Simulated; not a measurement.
# BH₂− (singlet): wave-function methods side by side at distance B1–H2 = 1.365 Å, 6-31++G**, part 2 of 2

Gaussian basis; 6-31++G**, core rule «outside noble gas», up to 1 orbitals frozen. The steps go on from the part before.

## (12) CASSCF and MRCISD+Q, 6 electrons in 6 orbitals

in.yaml

```yaml
crystal:
  periodic: [false, false, false]
  atoms:
    - {symbol: B, position_ang: [0.000000, -0.129199, 0.007198]}
    - {symbol: H, position_ang: [0.000000, 0.729982, -1.053478]}
    - {symbol: H, position_ang: [0.000000, 0.655783, 0.976274]}
basis:
  gaussian: {orbitals: "6-31++G**"}
total_charge: -1
correlation: {method: fic_mrcisd_q, electrons: outside_noble_gas, active_space: {window: {electrons: 6, orbitals: 6}, shells: [{species: B, l: s, shell: 2}, {species: B, l: p, shell: 2}, {species: H, l: s, shell: 1}]}}
```

Started as:

```sh
dft run in.yaml --threads 1 --pin off --events-out ev --progress --plain --max-ram 2393MiB
```

Standard output, shortened:

```text
Functional definition: HF
  name "HF"
  cite "Fock, Z. Phys. 61, 126 (1930) doi:10.1007/BF01340294"
  parent pbe
[...]
503 factors; integrals over basis functions are off by at most 1.6e-7 eV
[...]
mean field -699.56829049 eV, -25.7086604912 hartree, gradient 2.9e-6 eV, S^2 0.000000; 3 other end points of the search recorded, 0 dependent functions left out; unrestricted orbitals would lower it
reference -699.56829049 eV, -25.7086604912 hartree; 4, 4 occupied and 27, 27 virtual orbitals, 503 factors
state -700.76411609 eV, -25.7526062713 hartree
contracted CI cycle   1: correlation 0.00000000 eV, 0.0000000000 hartree, residual 1.14e1 eV
contracted CI cycle   2: correlation -1.84083043 eV, -0.0676492706 hartree, residual 2.90e0 eV
contracted CI cycle   3: correlation -1.98276627 eV, -0.0728653163 hartree, residual 8.42e-1 eV
contracted CI cycle   4: correlation -2.00068566 eV, -0.0735238417 hartree, residual 3.92e-1 eV
contracted CI cycle   5: correlation -2.00394078 eV, -0.0736434655 hartree, residual 1.57e-1 eV
contracted CI cycle   6: correlation -2.00444917 eV, -0.0736621483 hartree, residual 5.70e-2 eV
contracted CI cycle   7: correlation -2.00451441 eV, -0.0736645460 hartree, residual 2.12e-2 eV
contracted CI cycle   8: correlation -2.00452303 eV, -0.0736648626 hartree, residual 6.99e-3 eV
contracted CI cycle   9: correlation -2.00452399 eV, -0.0736648977 hartree, residual 2.70e-3 eV
contracted CI cycle  10: correlation -2.00452414 eV, -0.0736649034 hartree, residual 1.16e-3 eV
state -700.76411609 eV, -25.7526062713 hartree; corrected -702.87328343 eV, -25.8301167416 hartree
Total energy: -702.87328343 eV, -25.8301167416 hartree
Checks for a lower state left out: starts, orbital_swaps
```

Run time: 0.72 s. Hardware: 1 thread of Arm Neoverse V1, shared host.

From the report: 200 determinants; active occupations 1.98, 1.97, 1.93, 0.07, 0.03, 0.02.

## (13) CASSCF and NEVPT2, 6 electrons in 6 orbitals

in.yaml

```yaml
crystal:
  periodic: [false, false, false]
  atoms:
    - {symbol: B, position_ang: [0.000000, -0.129199, 0.007198]}
    - {symbol: H, position_ang: [0.000000, 0.729982, -1.053478]}
    - {symbol: H, position_ang: [0.000000, 0.655783, 0.976274]}
basis:
  gaussian: {orbitals: "6-31++G**"}
total_charge: -1
correlation: {method: sc_nevpt2, electrons: outside_noble_gas, active_space: {window: {electrons: 6, orbitals: 6}, shells: [{species: B, l: s, shell: 2}, {species: B, l: p, shell: 2}, {species: H, l: s, shell: 1}]}}
```

Same command.

Standard output:

```text
Functional definition: HF
  name "HF"
  cite "Fock, Z. Phys. 61, 126 (1930) doi:10.1007/BF01340294"
  parent pbe
  exchange = exact_x
  correlation = 0
503 factors; integrals over basis functions are off by at most 1.6e-7 eV
mean field evaluation 1: about -698.5487 eV, gradient 1.2e1 eV
mean field evaluation 2: about -698.5479 eV, gradient 1.2e1 eV
mean field evaluation 4: about -699.5231 eV, gradient 1.6e0 eV
mean field evaluation 8: about -699.5683 eV, gradient 2.3e-3 eV
mean field evaluation 16: about -696.2221 eV, gradient 1.7e-1 eV
mean field evaluation 32: about -696.2207 eV, gradient 1.6e-3 eV
mean field -699.56829049 eV, -25.7086604912 hartree, gradient 2.9e-6 eV, S^2 0.000000; 3 other end points of the search recorded, 0 dependent functions left out; unrestricted orbitals would lower it
reference -699.56829049 eV, -25.7086604912 hartree; 4, 4 occupied and 27, 27 virtual orbitals, 503 factors
state -700.76411609 eV, -25.7526062713 hartree
state -700.76411609 eV, -25.7526062713 hartree; corrected -702.24106510 eV, -25.8068831464 hartree
Total energy: -702.24106510 eV, -25.8068831464 hartree
Checks for a lower state left out: starts, orbital_swaps
```

It took 0.33 s on 1 thread of Arm Neoverse V1, shared host.

From the report: 200 determinants; active occupations 1.98, 1.97, 1.93, 0.07, 0.03, 0.02.

## (14) Full CI

in.yaml

```yaml
crystal:
  periodic: [false, false, false]
  atoms:
    - {symbol: B, position_ang: [0.000000, -0.129199, 0.007198]}
    - {symbol: H, position_ang: [0.000000, 0.729982, -1.053478]}
    - {symbol: H, position_ang: [0.000000, 0.655783, 0.976274]}
basis:
  gaussian: {orbitals: "6-31++G**"}
total_charge: -1
correlation: {method: fci, electrons: outside_noble_gas}
```

Same command.

Standard output, shortened:

```text
Functional definition: HF
  name "HF"
  cite "Fock, Z. Phys. 61, 126 (1930) doi:10.1007/BF01340294"
  parent pbe
[...]
503 factors; integrals over basis functions are off by at most 1.6e-7 eV
[...]
mean field -699.56829049 eV, -25.7086604912 hartree, gradient 2.9e-6 eV, S^2 0.000000; 3 other end points of the search recorded, 0 dependent functions left out; unrestricted orbitals would lower it
determinant -699.56829049 eV, -25.7086604912 hartree, with singles and doubles -702.77767386 eV, -25.8266031545 hartree
determinant -696.22069799 eV, -25.5856387357 hartree, with singles and doubles -699.54970958 eV, -25.7079776552 hartree
1 core orbitals not correlated: weight in the atoms' cores, before any rotation towards them, 1.000 or more for the frozen orbitals, at most 0.000 for the correlated occupied ones
reference -699.56829049 eV, -25.7086604912 hartree; 3, 3 occupied and 27, 27 virtual orbitals, 503 factors
state -702.87778600 eV, -25.8302822080 hartree
Total energy: -702.87778600 eV, -25.8302822080 hartree
```

It took 50 s on 1 thread of Arm Neoverse V1, shared host; peak memory 0.79 GiB.

From the report: 8,342,152 determinants, symmetry A'.

## (15) Natural occupations

Natural occupations of the FCI state about the gap (report; correlated orbitals 1 to 10): 1.962, 1.951, 1.871, 0.063, 0.053, 0.033, 0.023, 0.012, 0.009, 0.004. The count of effectively unpaired electrons, Σ n²(2 − n)², is 0.11; a single determinant of this spin has 0.

## (16) The ladder

The yardstick is full CI for this spin, exact in this basis with these frozen cores. Rows without a time come out of other runs: HF, MP2 and CCSD of CCSD(T), CCSDT of CCSDT(Q), CASSCF and MRCISD of the multireference runs.

Differences are taken before rounding.

```
          method  energy from the lowest RHF (meV)  from FCI (meV)    time
             RHF                               0.0         +3309.5        
             UHF                            -218.6         +3090.9        
            RMP2                           -2568.4          +741.1        
            UMP2                           -2561.9          +747.6        
            CISD                           -3052.3          +257.2  0.42 s
           RCCSD                           -3192.6          +116.9        
           UCCSD                           -3184.5          +125.0        
        RCCSD(T)                           -3285.1           +24.5   0.3 s
        UCCSD(T)                           -3270.0           +39.5   1.8 s
         BCCD(T)                           -3285.1           +24.4  0.33 s
          RCCSDT                           -3305.4            +4.1        
          UCCSDT                           -3304.5            +5.0        
       RCCSDT(Q)                           -3308.8            +0.7   1.1 s
       UCCSDT(Q)                           -3309.3            +0.2     8 s
         RCCSDTQ                           -3309.5             0.0    18 s
     CASSCF pair                            -471.4         +2838.1        
     NEVPT2 pair                           -2611.1          +698.4  0.36 s
  CASSCF valence                           -1195.8         +2113.7        
  NEVPT2 valence                           -2672.8          +636.7  0.33 s
  MRCISD valence                           -3200.4          +109.1        
MRCISD+Q valence                           -3305.0            +4.5  0.72 s
             FCI                           -3309.5               0    50 s
```

Among the levels timed on like hardware and quicker than the yardstick, those that no quicker one beats, quickest first: RCCSD(T) (0.3 s, +24.5 meV); BCCD(T) (0.33 s, +24.4 meV); MRCISD+Q valence (0.72 s, +4.5 meV); RCCSDT(Q) (1.1 s, +0.7 meV); UCCSDT(Q) (8 s, +0.2 meV); RCCSDTQ (18 s, 0.0 meV). Runs this short are mostly start-up, so their order is noise.

Not comparable, so not listed: CASSCF and MRCISD+Q, 2 electrons in 2 orbitals (they don't share determinant, frozen orbitals or solution with the rows shown, or repeat one).

## (17) Summary of results

What follows sums up all 2 parts.

```
                         quantity                                                                                         value
         FCI below the RHF energy                                                                                    -3.3095 eV
                    RMP2 from FCI                                                                                    +741.1 meV
                    UMP2 from FCI                                                                                    +747.6 meV
                   RCCSD from FCI                                                                                    +116.9 meV
                RCCSD(T) from FCI                                                                                     +24.5 meV
                UCCSD(T) from FCI                                                                                     +39.5 meV
               RCCSDT(Q) from FCI                                                                                      +0.7 meV
               UCCSDT(Q) from FCI                                                                                      +0.2 meV
             NEVPT2 pair from FCI                                                                                    +698.4 meV
          NEVPT2 valence from FCI                                                                                    +636.7 meV
        MRCISD+Q valence from FCI                                                                                      +4.5 meV
levels within 1 kcal/mol (43 meV)  RCCSD(T), UCCSD(T), BCCD(T), RCCSDT, UCCSDT, RCCSDT(Q), UCCSDT(Q), RCCSDTQ, MRCISD+Q valence
                    T1 diagnostic                                                                                         0.014
   effectively unpaired electrons                                                                                          0.11
```

In words: RCCSD(T) misses by +24.5 meV, 0.7 % of the correlation energy. One determinant dominates. Of the multireference levels listed MRCISD+Q valence comes nearest in total energy (+4.5 meV), which doesn't show that its space is the better one. These misses are within one basis, not against nature.
